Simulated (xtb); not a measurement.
xtb input (GFN2-xTB):

```bash
xtb mol.xyz --gfn 2 --ohess tight --chrg -1 --uhf 0
```
mol.xyz:
```
5

C     -0.27481744    -0.13875654     0.01669748
C      0.97326252     0.15672882    -0.02721302
Cl    -0.91009463    -1.74612950     0.01212277
H     -1.04291931     0.62205508    -0.00686460
H      1.36359848     1.13411550     0.01636717
```

Output (the 2-chlorovinyl anion loses chloride during the optimisation, so the results are those of an essentially linear Cl⁻···H–C≡C–H complex, with a charge of −0.98 e on Cl; xtb treated it as non-linear, so one component of the lowest bend is missing from the frequencies and the thermochemistry):

```
-----------------------------------------------------------
     |                   =====================                   |
     |                           x T B                           |
     |                   =====================                   |
     |                         S. Grimme                         |
     |          Mulliken Center for Theoretical Chemistry        |
     |                    University of Bonn                     |
      -----------------------------------------------------------

   xtb is free software: you can redistribute it and/or modify it under
   the terms of the GNU Lesser General Public License as published by
   the Free Software Foundation, either version 3 of the License, or
   (at your option) any later version.

   xtb is distributed in the hope that it will be useful,
   but WITHOUT ANY WARRANTY; without even the implied warranty of
   MERCHANTABILITY or FITNESS FOR A PARTICULAR PURPOSE.  See the
   GNU Lesser General Public License for more details.

   Cite this work as:
   * C. Bannwarth, E. Caldeweyher, S. Ehlert, A. Hansen, P. Pracht,
     J. Seibert, S. Spicher, S. Grimme, WIREs Comput. Mol. Sci., 2020, 11,
     e01493. DOI: 10.1002/wcms.1493

   for GFN2-xTB:
   * C. Bannwarth, S. Ehlert and S. Grimme., J. Chem. Theory Comput., 2019,
     15, 1652-1671. DOI: 10.1021/acs.jctc.8b01176
   for GFN1-xTB:
   * S. Grimme, C. Bannwarth, P. Shushkov, J. Chem. Theory Comput., 2017,
     13, 1989-2009. DOI: 10.1021/acs.jctc.7b00118
   for GFN0-xTB:
   * P. Pracht, E. Caldeweyher, S. Ehlert, S. Grimme, ChemRxiv, 2019, preprint.
     DOI: 10.26434/chemrxiv.8326202.v1
   for GFN-FF:
   * S. Spicher and S. Grimme, Angew. Chem. Int. Ed., 2020, 59, 15665-15673.
     DOI: 10.1002/anie.202004239

   for ALPB and GBSA implicit solvation:
   * S. Ehlert, M. Stahn, S. Spicher, S. Grimme, J. Chem. Theory Comput.,
     2021, 17, 4250-4261. DOI: 10.1021/acs.jctc.1c00471

   for ddCOSMO and CPCM-X implicit solvation:
   * M. Stahn, S. Ehlert, S. Grimme, J. Phys. Chem. A,
     2023, XX, XXXX-XXXX. DOI: 10.1021/acs.jpca.3c04382

   for DFT-D4:
   * E. Caldeweyher, C. Bannwarth and S. Grimme, J. Chem. Phys., 2017,
     147, 034112. DOI: 10.1063/1.4993215
   * E. Caldeweyher, S. Ehlert, A. Hansen, H. Neugebauer, S. Spicher,
     C. Bannwarth and S. Grimme, J. Chem. Phys., 2019, 150, 154122.
     DOI: 10.1063/1.5090222
   * E. Caldeweyher, J.-M. Mewes, S. Ehlert and S. Grimme, Phys. Chem. Chem. Phys.
     2020, 22, 8499-8512. DOI: 10.1039/D0CP00502A

   for sTDA-xTB:
   * S. Grimme and C. Bannwarth, J. Chem. Phys., 2016, 145, 054103.
     DOI: 10.1063/1.4959605

   in the mass-spec context:
   * V. Asgeirsson, C. Bauer and S. Grimme, Chem. Sci., 2017, 8, 4879.
[...]
   full:        4.898       1.828       0.139      13.294
molecular quadrupole (traceless):
                xx          xy          yy          xz          yz          zz
 q only:      -27.963     -16.880      10.842      -1.260      -0.472      17.121
  q+dip:      -22.647     -13.806       8.735      -0.995      -0.377      13.912
   full:      -24.643     -14.898       9.547      -1.099      -0.412      15.095

           -------------------------------------------------
          |                Geometry Summary                 |
           -------------------------------------------------

      molecular mass/u    :       61.4902909
   center of mass at/Å    :       -1.3723071      -0.5127432      -0.0383577
  moments of inertia/u·Å² :        0.1119851E-01   0.2490496E+03   0.2490607E+03
rotational constants/cm⁻¹ :        0.1505346E+04   0.6768785E-01   0.6768484E-01

 * 1 selected distances

     #   Z          #   Z                                           value/Å
     1   6 C        2   6 C                                       1.1955226 (max)

 * 1 distinct bonds (by element types)

   Z      Z             #   av. dist./Å        max./Å        min./Å
   6 C    6 C           1     1.1955226     1.1955226     1.1955226

           -------------------------------------------------
          |               Frequency Printout                |
           -------------------------------------------------
 projected vibrational frequencies (cm⁻¹)
eigval :       -0.00     0.00     0.00     0.00     0.00     0.00
eigval :      114.89   124.95   529.49   567.99   896.02   914.64
eigval :     2129.05  3191.22  3353.15
 reduced masses (amu)
   1: 15.00   2: 31.53   3: 19.76   4: 15.67   5: 34.23   6: 10.30   7: 10.06   8: 21.04
   9:  4.51  10:  3.95  11:  1.80  12:  1.74  13:  9.63  14:  2.47  15:  2.79
 IR intensities (km·mol⁻¹)
   1:  5.42   2: 20.01   3:  8.41   4:  6.70   5: 20.33   6:  0.31   7:  1.20   8: 40.31
   9:  3.16  10:  3.04  11: 19.69  12: 18.39  13:110.96  14:592.22  15: 99.45
 Raman intensities (Ä⁴*amu⁻¹)
   1:  0.00   2:  0.00   3:  0.00   4:  0.00   5:  0.00   6:  0.00   7:  0.00   8:  0.00
   9:  0.00  10:  0.00  11:  0.00  12:  0.00  13:  0.00  14:  0.00  15:  0.00
 output can be read by thermo (or use thermo option).
 writing <g98.out> molden fake output.
 recommended (thermochemical) frequency scaling factor: 1.0
           -------------------------------------------------
          |             Thermodynamic Functions             |
           -------------------------------------------------

cin symmetry found (for desy threshold:  0.10E+00) used in thermo

          ...................................................
          :                      SETUP                      :
          :.................................................:
          :  # frequencies                           9      :
          :  # imaginary freq.                       0      :
          :  linear?                             false      :
          :  only rotor calc.                    false      :
Note: The following floating-point exceptions are signalling: IEEE_UNDERFLOW_FLAG IEEE_DENORMAL
normal termination of xtb
          :  symmetry                              cin      :
          :  rotational number                       1      :
          :  scaling factor                  1.0000000      :
          :  rotor cutoff                   50.0000000 cm⁻¹ :
          :  imag. cutoff                  -20.0000000 cm⁻¹ :
          :.................................................:

    mode    ω/cm⁻¹     T·S(HO)/kcal·mol⁻¹    T·S(FR)/kcal·mol⁻¹   T·S(vib)
   ------------------------------------------------------------------------
       1    114.89    -0.94946 ( 96.54%)    -0.80982 (  3.46%)    -0.94463
       2    124.95    -0.90113 ( 97.50%)    -0.78499 (  2.50%)    -0.89823
   ------------------------------------------------------------------------

   temp. (K)  partition function   enthalpy   heat capacity  entropy
                                   cal/mol     cal/K/mol   cal/K/mol   J/K/mol
 298.15  VIB   6.17                 1181.228      7.088      7.552
         ROT  0.201E+04              888.752      2.981     18.099
         INT  0.124E+05             2069.980     10.069     25.651
         TR   0.467E+27             1481.254      4.968     38.251
         TOT                        3551.2343    15.0368    63.9023   267.3671

       T/K    H(0)-H(T)+PV         H(T)/Eh          T*S/Eh         G(T)/Eh
   ------------------------------------------------------------------------
    298.15    0.565925E-02    0.325904E-01    0.303620E-01    0.222837E-02
   ------------------------------------------------------------------------

         :::::::::::::::::::::::::::::::::::::::::::::::::::::
         ::                  THERMODYNAMIC                  ::
         :::::::::::::::::::::::::::::::::::::::::::::::::::::
         :: total free energy          -9.997898226363 Eh   ::
         ::.................................................::
         :: total energy              -10.000126594007 Eh   ::
         :: zero point energy           0.026931146762 Eh   ::
         :: G(RRHO) w/o ZPVE           -0.024702779118 Eh   ::
         :: G(RRHO) contrib.            0.002228367644 Eh   ::
         :::::::::::::::::::::::::::::::::::::::::::::::::::::

optimized geometry written to: xtbopt.xyz

           -------------------------------------------------
          | TOTAL ENERGY              -10.000126594007 Eh   |
          | TOTAL ENTHALPY             -9.967536195184 Eh   |
          | TOTAL FREE ENERGY          -9.997898226363 Eh   |
          | GRADIENT NORM               0.000803086516 Eh/α |
          | HOMO-LUMO GAP               4.534834309964 eV   |
           -------------------------------------------------

------------------------------------------------------------------------
------------------------------------------------------------------------
 total:
 SCF:
 ANC optimizer:
 analytical hessian:
```
